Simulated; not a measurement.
# H2Cl (doublet): one geometry, many settings at distance H1–H2 along a hydrogen transfer = 1.061 Å

Aim: run H2Cl (doublet) at one geometry under a spread of methods and options, and see what each costs and gives.

Program: an electronic-structure code, Gaussian basis. Level of theory: the settings change from run to run. These are calculated values, not measurements.

7 further runs of the same task are left out: 7 that didn't finish.

### 1 The geometry

The geometry derives from fragments relaxed apart (PBE0/def2-TZVP) and kept rigid, so it is no stationary point. A hydrogen atom is moved between rigid fragments.

3 atoms, charge 0, spin multiplicity 2.

Atoms are counted from 1 here; the program's logs count them from 0.

Bond lengths: H2–Cl3 1.350 Å.

### 2 MP2 on UHF/6-31G*

Input file in.yaml:

```yaml
crystal:
  periodic: [false, false, false]
  atoms:
    - {symbol: H, position_ang: [0.000000, 0.000000, -1.157333]}
    - {symbol: H, position_ang: [0.000000, 0.000000, -0.096333]}
    - {symbol: Cl, position_ang: [0.000000, 0.000000, 1.253667]}
basis:
  gaussian: {orbitals: "6-31G*"}
magnetization: {spin_polarized: true, initial_magnetization: 1}
correlation: {method: mp2, electrons: all}
accuracy: high
scf: {lower_state_search: full}
output: {forces: true}
```

On the command line:

```console
> dft run in.yaml --threads 1 --pin off --events-out ev --progress --plain --max-ram 2393MiB
```

The program printed:

```text
Functional definition: HF
  name "HF"
  cite "Fock, Z. Phys. 61, 126 (1930) doi:10.1007/BF01340294"
  parent pbe
  exchange = exact_x
  correlation = 0
387 factors; integrals over basis functions are off by at most 3.7e-9 eV
mean field evaluation 1: about -12530.9492 eV, gradient 9.2e0 eV
mean field evaluation 2: about -12530.9602 eV, gradient 9.2e0 eV
mean field evaluation 4: about -12531.8046 eV, gradient 1.6e0 eV
mean field evaluation 8: about -12531.8428 eV, gradient 1.0e-1 eV
mean field evaluation 16: about -12531.8431 eV, gradient 5.2e-8 eV
mean field evaluation 32: about -12531.8431 eV, gradient 2.2e-8 eV
mean field -12531.84309334 eV, -460.5367392920 hartree, gradient 5.2e-8 eV, S^2 0.774098; 2 other end points of the search recorded, 0 dependent functions left out
reference -12531.84309334 eV, -460.5367392920 hartree; 10, 9 occupied and 13, 14 virtual orbitals, 387 factors
second order -3.93818679 eV of doubles, -0.00000000 eV of singles
the calculation of the forces begins
Total energy: -12535.78128013 eV, -460.6814649871 hartree
Atom 0 at     0.000000     0.000000    -1.157333 Å, force     0.000000     0.000000    -0.902226 eV/Å
Atom 1 at     0.000000     0.000000    -0.096333 Å, force    -0.000000    -0.000000     0.492443 eV/Å
Atom 2 at     0.000000     0.000000     1.253667 Å, force    -0.000000    -0.000000     0.409783 eV/Å
Dipole moment:    -0.000000     0.000000    -0.361664 e Å
```

It took 0.39 s on 1 thread of Intel Xeon Platinum 8375C at 2.90GHz, shared host.

From the report: ⟨S²⟩ of the determinant 0.774 (pure doublet: 0.75).

### 3 CASSCF(1,4)/6-31G*

Input file in.yaml:

```yaml
crystal:
  periodic: [false, false, false]
  atoms:
    - {symbol: H, position_ang: [0.000000, 0.000000, -1.157333]}
    - {symbol: H, position_ang: [0.000000, 0.000000, -0.096333]}
    - {symbol: Cl, position_ang: [0.000000, 0.000000, 1.253667]}
basis:
  gaussian: {orbitals: "6-31G*"}
magnetization: {spin_polarized: false, initial_magnetization: 1}
correlation: {active_space: {window: {electrons: 1, orbitals: 4}}}
scf: {lower_state_search: off}
```

Same command.

The program printed:

```text
Functional definition: HF
  name "HF"
  cite "Fock, Z. Phys. 61, 126 (1930) doi:10.1007/BF01340294"
  parent pbe
  exchange = exact_x
  correlation = 0
these checks for a lower state are left out or cut short: stability, starts, cluster_reference, orbital_swaps, neighbouring_geometries, increment
228 factors; integrals over basis functions are off by at most 9.8e-4 eV
mean field evaluation 1: about -12530.9454 eV, gradient 1.1e1 eV
mean field evaluation 2: about -12530.9476 eV, gradient 1.1e1 eV
mean field evaluation 4: about -12531.6446 eV, gradient 1.6e0 eV
mean field evaluation 8: about -12531.6917 eV, gradient 8.7e-4 eV
mean field -12531.69170160 eV, -460.5311757480 hartree, gradient 3.3e-6 eV, S^2 0.750000; 0 other end points of the search recorded, 0 dependent functions left out
reference -12531.69170160 eV, -460.5311757480 hartree; 10, 9 occupied and 13, 14 virtual orbitals, 228 factors
state -12531.69170160 eV, -460.5311757480 hartree
Total energy: -12531.69170160 eV, -460.5311757480 hartree
Checks for a lower state left out: stability, starts, cluster_reference, orbital_swaps, neighbouring_geometries, increment
```

Wall time 0.12 s (1 thread of Intel Xeon Platinum 8375C at 2.90GHz, shared host).

From the report: 4 determinants; active occupations 1.00, 0.00, 0.00, 0.00. With so small a space the active step adds no correlation: the energy is the mean field's.

### 4 BCCD(T) on ROHF/def2-SVP

Changes to in.yaml since step 3:

```diff
@@ -7,5 +7,4 @@
 basis:
-  gaussian: {orbitals: "6-31G*"}
+  gaussian: {orbitals: def2-SVP}
 magnetization: {spin_polarized: false, initial_magnetization: 1}
-correlation: {active_space: {window: {electrons: 1, orbitals: 4}}}
-scf: {lower_state_search: off}
+correlation: {method: bccd_t, electrons: outside_noble_gas}
```

The command is unchanged.

The program printed, shortened:

```text
Functional definition: HF
  name "HF"
  cite "Fock, Z. Phys. 61, 126 (1930) doi:10.1007/BF01340294"
  parent pbe
[...]
264 factors; integrals over basis functions are off by at most 1.3e-3 eV
[...]
mean field -12528.42463788 eV, -460.4111133709 hartree, gradient 1.5e-6 eV, S^2 0.750000; 3 other end points of the search recorded, 0 dependent functions left out
determinant -12528.42463788 eV, -460.4111133709 hartree, with singles and doubles -12533.19435651 eV, -460.5863972977 hartree
determinant -12525.44888650 eV, -460.3017565248 hartree, with singles and doubles -12530.27030496 eV, -460.4789403850 hartree
5 core orbitals not correlated: weight in the atoms' cores, before any rotation towards them, 1.000 or more for the frozen orbitals, at most 0.000 for the correlated occupied ones
reference -12528.42463788 eV, -460.4111133709 hartree; 5, 4 occupied and 18, 19 virtual orbitals, 264 factors
second order -4.17705350 eV of doubles, -0.06353963 eV of singles
cycle   1  -4.77472814 eV  change   -5.0e-3 eV  update   5.8e-3
[...]
cycle   8  -4.77188706 eV  change   -3.5e-6 eV  update   5.5e-6
perturbative correction -0.07499772 eV, -0.0027561155 hartree
Total energy: -12533.27152267 eV, -460.5892331015 hartree
```

Run time: 1 s. Hardware: 1 thread of Intel Xeon Platinum 8375C at 2.90GHz, shared host.

From the report: correlation -4.8469 eV; largest double amplitude 0.06.

### 5 All runs side by side

```csv
level,correlated,functions,energy (eV),time
MP2 on UHF/6-31G*,all,23,-12535.7813,0.39 s
"CASSCF(1,4)/6-31G*",,23,-12531.6917,0.12 s
BCCD(T) on ROHF/def2-SVP,outside noble gas,28,-12533.2715,1 s
```

### 6 Results

| quantity | value |
| --- | --- |
| runs | 3 |
| quickest | CASSCF(1,4)/6-31G*, 0.12 s |
| slowest | BCCD(T) on ROHF/def2-SVP, 1 s |

Total energies in different bases, with other cores or another treatment of relativity can't be set against each other. BCCD(T) on ROHF/def2-SVP took 8 times as long as CASSCF(1,4)/6-31G*; the jobs differ in more than the method.
